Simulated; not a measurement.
# CHF₂N: inputs that go wrong

3 inputs were typed for CHF₂N. Each is run as it stands; the log then has to tell whether the result can be used.

Method: the settings change from run to run; program: unnamed code, Gaussian basis.

## Step 1: The geometry

An earlier PBE0-D4 in a triple-zeta def2 set relaxation fixed the geometry.

5 atoms, charge 0, spin multiplicity 1.

Atoms are counted from 1 here; the program's logs count them from 0.

Bond lengths: N1–C2 1.236 Å, N1–H5 1.014 Å, C2–F3 1.304 Å, C2–F4 1.320 Å. Angles: C2–N1–H5 111.7°, N1–C2–F3 123.4°, N1–C2–F4 128.2°, F3–C2–F4 108.4°.

As a file:

```xyz
5
charge 0, multiplicity 1
N     0.12285    0.96290    0.09449
C     0.10707   -0.27163    0.15055
F     0.71213   -0.95593    1.08153
F    -0.48831   -1.11850   -0.66803
H    -0.40383    1.30956   -0.69995
```

## Step 2: Input 1

Contents of in.yaml:

```yaml
crystal:
  periodic: [true, true, true]
  atoms:
    - {symbol: N, position_ang: [0.122851, 0.962903, 0.094492]}
    - {symbol: C, position_ang: [0.107069, -0.271631, 0.150555]}
    - {symbol: F, position_ang: [0.712126, -0.955930, 1.081528]}
    - {symbol: F, position_ang: [-0.488312, -1.118499, -0.668029]}
    - {symbol: H, position_ang: [-0.403834, 1.309557, -0.699946]}
basis:
  gaussian: {orbitals: "6-31++G**"}
hamiltonian: {xc: {name: PBE}}
output: {forces: true}
```

Command:

```console
$ dft run in.yaml --threads 2 --pin off --events-out ev --progress --plain --max-ram 4352MiB
```

What it wrote:

```text
Error: YAML parse error: error: line 2 column 3: crystal: missing field `lattice` (a structure is typed as `lattice` and `atoms`, a molecule's as `atoms` in Å alone, or read from a run's directory, `checkpoint`)
 --> <input>:2:3
  |
1 | crystal:
2 |   periodic: [true, true, true]
  |   ^ crystal: missing field `lattice` (a structure is typed as `lattice` and `atoms`, a molecule's as `atoms` in Å alone, or read from a run's directory, `checkpoint`)
3 |   atoms:
4 |     - {symbol: N, position_ang: [0.122851, 0.962903, 0.094492]}
  |
```

Wall time 0.05 s (2 threads of Arm Neoverse N1, shared host).

Diagnosis: Refused before any calculation. The molecule is marked periodic without a cell. To mend it, set periodic to false, or give a lattice.

## Step 3: Input 2

Contents of in.yaml:

```yaml
crystal:
  periodic: [false, false, false]
  atoms:
    - {symbol: N, position_ang: [0.122851, 0.962903, 0.094492]}
    - {symbol: C, position_ang: [0.107069, -0.271631, 0.150555]}
    - {symbol: F, position_ang: [0.712126, -0.955930, 1.081528]}
    - {symbol: F, position_ang: [-0.488312, -1.118499, -0.668029]}
    - {symbol: H, position_ang: [-0.403834, 1.309557, -0.699946]}
basis:
  gaussian: {orbitals: cc-pVDZ, final_grid: {core_spheres: 1, valence_spheres: 1, degree: 3}}
hamiltonian: {xc: {name: wB97M-V}}
```

Same command.

What it wrote (excerpt; [...] marks lines left out):

```text
Functional definition: wB97M-V
  name "wB97M-V"
  cite "Mardirossian & Head-Gordon, J. Chem. Phys. 144, 214110 (2016) doi:10.1063/1.4952647"
  cite "Becke, J. Chem. Phys. 107, 8554 (1997) doi:10.1063/1.475007"
  cite "Vydrov & Van Voorhis, J. Chem. Phys. 133, 244103 (2010) doi:10.1063/1.3521275"
  # Of w^i u^j: cxij and so on, Table III.
[...]
  gx(w, u) = 1 - cx + cx01*u + cx10*w
  gss(w, u) = css00 + css04*u^4 + css10*w + css20*w^2 + css43*w^4*u^3
  gos(w, u) = cos00 + cos10*w + (cos20 + cos21*u)*w^2 + (cos60 + cos61*u)*w^6
[...]
      + integral(e_c_pw_mod_opposite_spin*gos(b97_w_opposite, b97_u_opposite)) + vv10(b, c)
568 factors; integrals over basis functions are off by at most 9.1e-4 eV
133 factors; integrals over basis functions are off by at most 4.3e-6 eV
[...]
mean field -7954.17867622 eV, -292.3106748150 hartree, gradient 3.3e-5 eV, S^2 0.000000; 0 other end points of the search recorded, 0 dependent functions left out
reference -7954.17876377 eV, -292.3106780327 hartree; 16, 16 occupied and 45, 45 virtual orbitals, 568 factors
Total energy: -7954.17876377 eV, -292.3106780327 hartree
```

Run time: 4.9 s. Hardware: 2 threads of Arm Neoverse N1, shared host.

**Diagnosis.** It ended without an error, which proves nothing about the input. The integration grid is far too coarse. Its energy carries the error of the grid. Fix: drop final_grid and take the default grid.

## Step 4: Input 3

Contents of in.yaml:

```yaml
crystal:
  periodic: [false, false, false]
  atoms:
    - {symbol: N, position_ang: [0.122851, 0.962903, 0.094492]}
    - {symbol: C, position_ang: [0.107069, -0.271631, 0.150555]}
    - {symbol: F, position_ang: [0.712126, -0.955930, 1.081528]}
    - {symbol: F, position_ang: [-0.488312, -1.118499, -0.668029]}
    - {symbol: H, position_ang: [-0.403834, 1.309557, -0.699946]}
basis:
  gaussian: {orbitals: aug-cc-pVDZ}
hamiltonian: {xc: {name: HF}}
correlation: {method: mp2, frozen_orbitals: {N: 0}}
output: {forces: true}
```

The command is unchanged.

What it wrote:

```text
Functional definition: HF
  name "HF"
  cite "Fock, Z. Phys. 61, 126 (1930) doi:10.1007/BF01340294"
  parent pbe
  exchange = exact_x
  correlation = 0
Error: "frozen_orbitals" has no count for C
```

It took 0.05 s on 2 threads of Arm Neoverse N1, shared host.

**Diagnosis.** The program refused the input. Frozen orbitals are typed for one element alone, and the program wants a count for each. To mend it, leave frozen_orbitals out, or give every element a count that its core really has.

## Step 5: Summary

| input | level | ended | cause | time |
| --- | --- | --- | --- | --- |
| 1 | PBE/6-31++G** | refused | the molecule is marked periodic without a cell | 0.05 s |
| 2 | wB97M-V/cc-pVDZ | converged | the integration grid is far too coarse | 4.9 s |
| 3 | MP2/aug-cc-pVDZ | refused | frozen orbitals are typed for one element alone, and the program wants a count for each | 0.05 s |

In words: 2 refused, 1 converged. A refusal costs next to no computing time. The dangerous case is the input that converges on a wrong geometry, charge, spin, basis or grid: often only a look at the input shows it.
